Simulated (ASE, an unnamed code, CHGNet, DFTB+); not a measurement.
**Ladder of methods for the lattice parameter a of fcc Pd**

Reference value: 3.876 Å (measured, static lattice: zero-point anharmonic expansion removed; as tabulated in Mejia-Rodriguez and Trickey (2018), arXiv:1807.09216).

```json
[
 {"level (code)": "EMT (ASE)", "value (Å)": "3.879"},
 {"level (code)": "GFN1-xTB as cut by DFTB+", "value (Å)": "3.992"},
 {"level (code)": "CHGNet 0.3.0", "value (Å)": "3.953"},
 {"level (code)": "LDA (unnamed code)", "value (Å)": "___"},
 {"level (code)": "PBE (unnamed code)", "value (Å)": "___"},
 {"level (code)": "PBE-D3(BJ) (unnamed code)", "value (Å)": "3.890"},
 {"level (code)": "PBE-D4 (unnamed code)", "value (Å)": "3.907"},
 {"level (code)": "r²SCAN (unnamed code)", "value (Å)": "3.908"},
 {"level (code)": "r²SCAN+rVV10 (unnamed code)", "value (Å)": "3.890"},
 {"level (code)": "HSE06 (unnamed code)", "value (Å)": "3.909"},
 {"level (code)": "r²SCAN0 (unnamed code)", "value (Å)": "___"},
 {"level (code)": "Hartree–Fock (unnamed code)", "value (Å)": "___"}
]
```

Problem. What belongs in the gaps?

Solution. 
- LDA (unnamed code), value (Å): 3.840
- PBE (unnamed code), value (Å): 3.943
- r²SCAN0 (unnamed code), value (Å): 3.895
- Hartree–Fock (unnamed code), value (Å): 4.878

Errors against the reference: EMT +0.08 %, GFN1-xTB as cut by DFTB+ +2.99 %, CHGNet 0.3.0 +1.99 %, LDA -0.93 %, PBE +1.73 %, PBE-D3(BJ) +0.36 %, PBE-D4 +0.80 %, r²SCAN +0.83 %, r²SCAN+rVV10 +0.36 %, HSE06 +0.85 %, r²SCAN0 +0.49 %, Hartree–Fock +26 %.

Of the ranked levels EMT (+0.08 %) comes nearest. Farthest off among them: Hartree–Fock (+26 %).

The crystal itself was run without spin with LDA, PBE, PBE-D3(BJ), PBE-D4, r²SCAN, r²SCAN+rVV10, HSE06, r²SCAN0, Hartree–Fock; a magnetic state was not tried in these runs. GFN1-xTB as cut by DFTB+: the method was fitted mainly to molecules. GFN1-xTB as cut by DFTB+: codes differ in how they cut the long-range tail of xTB's charge interaction in a crystal, so the value belongs to this code. Hartree–Fock: the cell is over a tenth larger than the measured one: the level's own overestimate first of all, though another electronic state is possible. The crystal is so soft at this level that fits of energy and of pressure give different volumes (29.0 and 28.2 Å³/atom); the value shown is from the energy fit, and its last two digits are uncertain. Cutoffs and k meshes differ between the levels. The unnamed code's density-functional and Hartree–Fock values are scalar-relativistic unless marked +SOC, with PAW data made under PBE.

Empirical potentials (EMT) are fitted to chosen data: where that held the value shown, agreement is built in, and what lay outside the fit can be far off. Machine-learned potentials (CHGNet 0.3.0) are trained on DFT data: a solid inside that data is no test of them.

Differences are worked out from the printed values.
